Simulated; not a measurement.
# SiO (triplet): correlated methods under varied settings at distance Si1–O2 = 5.996 Å

Aim: run SiO (triplet) at one geometry under a spread of methods and options, and see what each costs and gives.

Computed with an electronic-structure code, Gaussian basis. Level: the settings change from run to run.

26 further runs of the same task are left out: 5 for a known fault of the program, 19 that didn't finish, 2 set aside as unsound or not needed. Runs told in other sessions of the task aren't counted.

## 1. The system

The geometry derives from a PBE0/def2-TZVP stationary point (not a proven minimum). One bond is set to the value named and the two fragments are kept rigid.

2 atoms, charge 0, spin multiplicity 3.

Atoms are counted from 1 here; the program's logs count them from 0.

No contacts short enough for the rule that draws bonds.

## 2. CASSCF(8,7)/6-31G

in.yaml

```yaml
crystal:
  periodic: [false, false, false]
  atoms:
    - {symbol: Si, position_ang: [0.000000, 0.000000, 0.000000]}
    - {symbol: O, position_ang: [0.000000, 0.000000, 5.996000]}
basis:
  gaussian: {orbitals: 6-31G}
magnetization: {spin_polarized: false, initial_magnetization: 2}
correlation: {active_space: {window: {electrons: 8, orbitals: 7}}}
accuracy: high
scf: {lower_state_search: light}
```

Command:

```
dft run in.yaml --threads 1 --pin off --events-out ev --progress --plain --max-ram 2393MiB
```

Standard output:

```text
Functional definition: HF
  name "HF"
  cite "Fock, Z. Phys. 61, 126 (1930) doi:10.1007/BF01340294"
  parent pbe
  exchange = exact_x
  correlation = 0
350 factors; integrals over basis functions are off by at most 2.6e-9 eV
mean field evaluation 1: about -9885.2381 eV, gradient 2.8e1 eV
mean field evaluation 2: about -9885.2382 eV, gradient 2.8e1 eV
mean field evaluation 4: about -9885.4332 eV, gradient 2.9e1 eV
mean field evaluation 8: about -9890.8629 eV, gradient 4.6e0 eV
mean field evaluation 16: about -9890.9125 eV, gradient 2.7e-5 eV
mean field evaluation 32: about -9891.0514 eV, gradient 2.4e1 eV
mean field evaluation 64: about -9892.6319 eV, gradient 3.3e-8 eV
mean field evaluation 96: about -9892.6284 eV, gradient 2.8e-8 eV
mean field evaluation 128: about -9892.6319 eV, gradient 7.5e-7 eV
mean field evaluation 160: about -9892.6286 eV, gradient 1.8e-1 eV
mean field evaluation 192: about -9892.6318 eV, gradient 4.9e-2 eV
mean field evaluation 224: about -9892.6317 eV, gradient 8.0e-2 eV
mean field evaluation 256: about -9892.6318 eV, gradient 4.6e-3 eV
mean field evaluation 288: about -9892.6280 eV, gradient 2.1e-1 eV
mean field evaluation 320: about -9892.6270 eV, gradient 8.5e-6 eV
mean field evaluation 352: about -9890.9076 eV, gradient 3.2e-1 eV
mean field evaluation 384: about -9890.9083 eV, gradient 2.5e-3 eV
mean field evaluation 416: about -9890.9101 eV, gradient 7.6e-2 eV
mean field -9892.63187444 eV, -363.5475159190 hartree, gradient 3.2e-8 eV, S^2 2.000000; 21 other end points of the search recorded, 0 dependent functions left out
reference -9892.63187444 eV, -363.5475159190 hartree; 12, 10 occupied and 10, 12 virtual orbitals, 350 factors
state -9894.60586977 eV, -363.6200589093 hartree
Total energy: -9894.60586977 eV, -363.6200589093 hartree
```

It took 11 s on 1 thread of Arm Neoverse V2, shared host.

From the report: 1,225 determinants; active occupations 2.00, 1.96, 1.00, 1.00, 1.00, 1.00, 0.04.

## 3. MRCISD+Q(relaxed)(2,8)/6-31G

in.yaml

```yaml
crystal:
  periodic: [false, false, false]
  atoms:
    - {symbol: Si, position_ang: [0.000000, 0.000000, 0.000000]}
    - {symbol: O, position_ang: [0.000000, 0.000000, 5.996000]}
basis:
  gaussian: {orbitals: 6-31G, point_charges: [{charge: -0.50, position_ang: [3.131, 0.666, 0.306]}]}
magnetization: {spin_polarized: false, initial_magnetization: 2}
correlation: {method: fic_mrcisd_q_relaxed, electrons: outside_noble_gas, active_space: {window: {electrons: 2, orbitals: 8}, states: [{multiplicity: 3, weights: [0.5, 1, 1]}]}}
```

Launched as before.

Standard output:

```text
Functional definition: HF
  name "HF"
  cite "Fock, Z. Phys. 61, 126 (1930) doi:10.1007/BF01340294"
  parent pbe
  exchange = exact_x
  correlation = 0
348 factors; integrals over basis functions are off by at most 5.2e-8 eV
mean field evaluation 1: about -9886.3777 eV, gradient 2.8e1 eV
mean field evaluation 2: about -9886.3777 eV, gradient 2.8e1 eV
mean field evaluation 4: about -9886.5980 eV, gradient 2.9e1 eV
mean field evaluation 8: about -9891.1156 eV, gradient 4.6e0 eV
mean field evaluation 16: about -9891.1649 eV, gradient 1.9e-2 eV
mean field evaluation 32: about -9891.1810 eV, gradient 1.1e-3 eV
mean field evaluation 64: about -9891.1547 eV, gradient 7.6e-1 eV
mean field evaluation 96: about -9892.9020 eV, gradient 1.2e-2 eV
mean field evaluation 128: about -9892.9022 eV, gradient 7.6e-3 eV
mean field evaluation 160: about -9892.9025 eV, gradient 1.3e-2 eV
mean field evaluation 192: about -9892.9011 eV, gradient 3.1e-1 eV
mean field evaluation 224: about -9890.8590 eV, gradient 3.4e-1 eV
mean field evaluation 256: about -9892.9030 eV, gradient 1.5e-2 eV
mean field evaluation 288: about -9892.9035 eV, gradient 5.8e-3 eV
mean field evaluation 320: about -9892.9028 eV, gradient 1.4e-2 eV
mean field evaluation 352: about -9892.9022 eV, gradient 4.7e-2 eV
mean field evaluation 384: about -9892.9005 eV, gradient 1.2e-2 eV
mean field evaluation 416: about -9890.8646 eV, gradient 7.8e-1 eV
mean field evaluation 448: about -9891.1773 eV, gradient 4.7e-1 eV
mean field -9892.90377556 eV, -363.5575081009 hartree, gradient 1.7e-6 eV, S^2 2.000000; 27 other end points of the search recorded, 0 dependent functions left out
reference -9892.90377556 eV, -363.5575081009 hartree; 12, 10 occupied and 10, 12 virtual orbitals, 348 factors
state -9891.20991495 eV, -363.4952598714 hartree
state -9890.91099920 eV, -363.4842749204 hartree
state -9890.90633110 eV, -363.4841033709 hartree
contracted CI cycle   1: correlation 0.00000000 eV, 0.0000000000 hartree, residual 1.37e1 eV
contracted CI cycle   2: correlation -2.51280837 eV, -0.0923440042 hartree, residual 3.06e0 eV
contracted CI cycle   3: correlation -2.72629064 eV, -0.1001893331 hartree, residual 9.94e-1 eV
contracted CI cycle   4: correlation -2.76204478 eV, -0.1015032734 hartree, residual 8.00e-1 eV
contracted CI cycle   5: correlation -2.82345995 eV, -0.1037602393 hartree, residual 1.12e0 eV
contracted CI cycle   6: correlation -2.86035722 eV, -0.1051161890 hartree, residual 6.12e-1 eV
contracted CI cycle   7: correlation -2.86863602 eV, -0.1054204291 hartree, residual 1.92e-1 eV
contracted CI cycle   8: correlation -2.86955629 eV, -0.1054542487 hartree, residual 6.69e-2 eV
contracted CI cycle   9: correlation -2.86966019 eV, -0.1054580669 hartree, residual 1.81e-2 eV
contracted CI cycle  10: correlation -2.86966694 eV, -0.1054583151 hartree, residual 4.25e-3 eV
contracted CI cycle  11: correlation -2.86966732 eV, -0.1054583290 hartree, residual 1.76e-3 eV
contracted CI cycle  12: correlation -2.86966746 eV, -0.1054583339 hartree, residual 1.26e-3 eV
contracted CI cycle  13: correlation -2.86966754 eV, -0.1054583369 hartree, residual 9.83e-4 eV
contracted CI cycle  14: correlation -2.86966757 eV, -0.1054583382 hartree, residual 6.86e-4 eV
contracted CI cycle  15: correlation -2.86966760 eV, -0.1054583393 hartree, residual 6.69e-4 eV
contracted CI cycle  16: correlation -2.86966764 eV, -0.1054583406 hartree, residual 6.37e-4 eV
contracted CI cycle  17: correlation -2.86966767 eV, -0.1054583416 hartree, residual 7.22e-4 eV
contracted CI cycle  18: correlation -2.86966776 eV, -0.1054583451 hartree, residual 2.37e-3 eV
contracted CI cycle  19: correlation -2.86966736 eV, -0.1054583303 hartree, residual 2.66e-3 eV
contracted CI cycle  20: correlation -2.86966750 eV, -0.1054583357 hartree, residual 9.19e-4 eV
contracted CI cycle  21: correlation -2.86966753 eV, -0.1054583367 hartree, residual 5.99e-4 eV
contracted CI cycle  22: correlation -2.86966754 eV, -0.1054583371 hartree, residual 4.40e-4 eV
contracted CI cycle  23: correlation -2.86966755 eV, -0.1054583374 hartree, residual 3.77e-4 eV
contracted CI cycle  24: correlation -2.86966756 eV, -0.1054583376 hartree, residual 2.73e-4 eV
contracted CI cycle  25: correlation -2.86966756 eV, -0.1054583377 hartree, residual 1.12e-4 eV
state -9891.20991495 eV, -363.4952598714 hartree; corrected -9894.45059313 eV, -363.6143525979 hartree
contracted CI cycle   1: correlation -0.00000000 eV, -0.0000000000 hartree, residual 1.37e1 eV
contracted CI cycle   2: correlation -2.51001301 eV, -0.0922412767 hartree, residual 3.06e0 eV
contracted CI cycle   3: correlation -2.72534802 eV, -0.1001546925 hartree, residual 1.00e0 eV
contracted CI cycle   4: correlation -2.76140926 eV, -0.1014799185 hartree, residual 8.01e-1 eV
contracted CI cycle   5: correlation -2.82193469 eV, -0.1037041871 hartree, residual 1.11e0 eV
contracted CI cycle   6: correlation -2.85863112 eV, -0.1050527560 hartree, residual 6.31e-1 eV
contracted CI cycle   7: correlation -2.86764402 eV, -0.1053839741 hartree, residual 2.02e-1 eV
contracted CI cycle   8: correlation -2.86865686 eV, -0.1054211953 hartree, residual 7.17e-2 eV
contracted CI cycle   9: correlation -2.86878117 eV, -0.1054257636 hartree, residual 2.00e-2 eV
contracted CI cycle  10: correlation -2.86878922 eV, -0.1054260591 hartree, residual 4.60e-3 eV
contracted CI cycle  11: correlation -2.86878965 eV, -0.1054260752 hartree, residual 1.87e-3 eV
contracted CI cycle  12: correlation -2.86878980 eV, -0.1054260807 hartree, residual 1.51e-3 eV
contracted CI cycle  13: correlation -2.86878990 eV, -0.1054260844 hartree, residual 1.46e-3 eV
contracted CI cycle  14: correlation -2.86878999 eV, -0.1054260874 hartree, residual 8.35e-4 eV
contracted CI cycle  15: correlation -2.86879003 eV, -0.1054260890 hartree, residual 6.50e-4 eV
contracted CI cycle  16: correlation -2.86879006 eV, -0.1054260902 hartree, residual 6.12e-4 eV
contracted CI cycle  17: correlation -2.86879009 eV, -0.1054260911 hartree, residual 7.80e-4 eV
contracted CI cycle  18: correlation -2.86879015 eV, -0.1054260935 hartree, residual 1.71e-3 eV
contracted CI cycle  19: correlation -2.86878921 eV, -0.1054260590 hartree, residual 7.99e-3 eV
contracted CI cycle  20: correlation -2.86878985 eV, -0.1054260824 hartree, residual 1.42e-3 eV
contracted CI cycle  21: correlation -2.86878991 eV, -0.1054260847 hartree, residual 8.18e-4 eV
contracted CI cycle  22: correlation -2.86878994 eV, -0.1054260858 hartree, residual 5.81e-4 eV
contracted CI cycle  23: correlation -2.86878996 eV, -0.1054260865 hartree, residual 5.84e-4 eV
contracted CI cycle  24: correlation -2.86878998 eV, -0.1054260872 hartree, residual 4.95e-4 eV
contracted CI cycle  25: correlation -2.86878999 eV, -0.1054260874 hartree, residual 2.32e-4 eV
state -9890.91099920 eV, -363.4842749204 hartree; corrected -9894.15086653 eV, -363.6033378485 hartree
contracted CI cycle   1: correlation 0.00000000 eV, 0.0000000000 hartree, residual 1.37e1 eV
contracted CI cycle   2: correlation -2.50991667 eV, -0.0922377364 hartree, residual 3.06e0 eV
contracted CI cycle   3: correlation -2.72532080 eV, -0.1001536922 hartree, residual 1.00e0 eV
contracted CI cycle   4: correlation -2.76149286 eV, -0.1014829909 hartree, residual 8.02e-1 eV
contracted CI cycle   5: correlation -2.82441528 eV, -0.1037953472 hartree, residual 1.10e0 eV
contracted CI cycle   6: correlation -2.86400367 eV, -0.1052501936 hartree, residual 3.99e-1 eV
contracted CI cycle   7: correlation -2.86874074 eV, -0.1054242779 hartree, residual 1.43e-1 eV
contracted CI cycle   8: correlation -2.86912486 eV, -0.1054383937 hartree, residual 5.87e-2 eV
contracted CI cycle   9: correlation -2.86920122 eV, -0.1054412001 hartree, residual 1.96e-2 eV
contracted CI cycle  10: correlation -2.86920905 eV, -0.1054414878 hartree, residual 3.32e-3 eV
contracted CI cycle  11: correlation -2.86920931 eV, -0.1054414974 hartree, residual 1.55e-3 eV
contracted CI cycle  12: correlation -2.86920943 eV, -0.1054415018 hartree, residual 1.41e-3 eV
contracted CI cycle  13: correlation -2.86920957 eV, -0.1054415068 hartree, residual 1.11e-3 eV
contracted CI cycle  14: correlation -2.86920962 eV, -0.1054415088 hartree, residual 5.38e-4 eV
contracted CI cycle  15: correlation -2.86920964 eV, -0.1054415093 hartree, residual 4.00e-4 eV
contracted CI cycle  16: correlation -2.86920964 eV, -0.1054415096 hartree, residual 2.84e-4 eV
contracted CI cycle  17: correlation -2.86920965 eV, -0.1054415097 hartree, residual 1.76e-4 eV
state -9890.90633110 eV, -363.4841033709 hartree; corrected -9894.14773987 eV, -363.6032229462 hartree
WARN: 2 active orbitals are nearly empty or full. The corrections depend on them more than the energy does, and are more stable in an active space without them
Total energy: -9894.20956119 eV, -363.6054948374 hartree
```

Run time: 7 s. Hardware: 1 thread of Arm Neoverse V2, shared host.

From the report: 64 determinants; active occupations (of the averaged states) 0.80, 0.60, 0.60, 0.00, 0.00, 0.00, 0.00, 0.00. The report marks this result as in doubt.

## 4. CASCI(12,7)/6-31G

in.yaml

```yaml
crystal:
  periodic: [false, false, false]
  atoms:
    - {symbol: Si, position_ang: [0.000000, 0.000000, 0.000000]}
    - {symbol: O, position_ang: [0.000000, 0.000000, 5.996000]}
basis:
  gaussian: {orbitals: 6-31G}
magnetization: {spin_polarized: false, initial_magnetization: 2}
correlation: {active_space: {window: {electrons: 12, orbitals: 7}, fixed_orbitals: true}}
accuracy: high
```

Launched as before.

Standard output:

```text
Functional definition: HF
  name "HF"
  cite "Fock, Z. Phys. 61, 126 (1930) doi:10.1007/BF01340294"
  parent pbe
  exchange = exact_x
  correlation = 0
350 factors; integrals over basis functions are off by at most 2.6e-9 eV
mean field evaluation 1: about -9885.2381 eV, gradient 2.8e1 eV
mean field evaluation 2: about -9885.2382 eV, gradient 2.8e1 eV
mean field evaluation 4: about -9885.4332 eV, gradient 2.9e1 eV
mean field evaluation 8: about -9890.8629 eV, gradient 4.6e0 eV
mean field evaluation 16: about -9890.9125 eV, gradient 2.7e-5 eV
mean field evaluation 32: about -9891.0514 eV, gradient 2.4e1 eV
mean field evaluation 64: about -9892.6319 eV, gradient 3.3e-8 eV
mean field evaluation 96: about -9892.6284 eV, gradient 2.8e-8 eV
mean field evaluation 128: about -9892.6319 eV, gradient 7.5e-7 eV
mean field evaluation 160: about -9892.6286 eV, gradient 1.8e-1 eV
mean field evaluation 192: about -9892.6318 eV, gradient 4.9e-2 eV
mean field evaluation 224: about -9892.6317 eV, gradient 8.0e-2 eV
mean field evaluation 256: about -9892.6318 eV, gradient 4.6e-3 eV
mean field evaluation 288: about -9892.6280 eV, gradient 2.1e-1 eV
mean field evaluation 320: about -9892.6270 eV, gradient 8.5e-6 eV
mean field evaluation 352: about -9890.9076 eV, gradient 3.2e-1 eV
mean field evaluation 384: about -9890.9083 eV, gradient 2.5e-3 eV
mean field evaluation 416: about -9890.9101 eV, gradient 7.6e-2 eV
mean field -9892.63187444 eV, -363.5475159190 hartree, gradient 3.2e-8 eV, S^2 2.000000; 21 other end points of the search recorded, 0 dependent functions left out
reference -9892.63187444 eV, -363.5475159190 hartree; 12, 10 occupied and 10, 12 virtual orbitals, 350 factors
state -9892.63187444 eV, -363.5475159190 hartree
Total energy: -9892.63187444 eV, -363.5475159190 hartree
```

Run time: 0.9 s. Hardware: 1 thread of Arm Neoverse V2, shared host.

From the report: 6 determinants; active occupations 2.00, 2.00, 2.00, 2.00, 2.00, 1.00, 1.00. 

(Continued in part 2 of 2.)
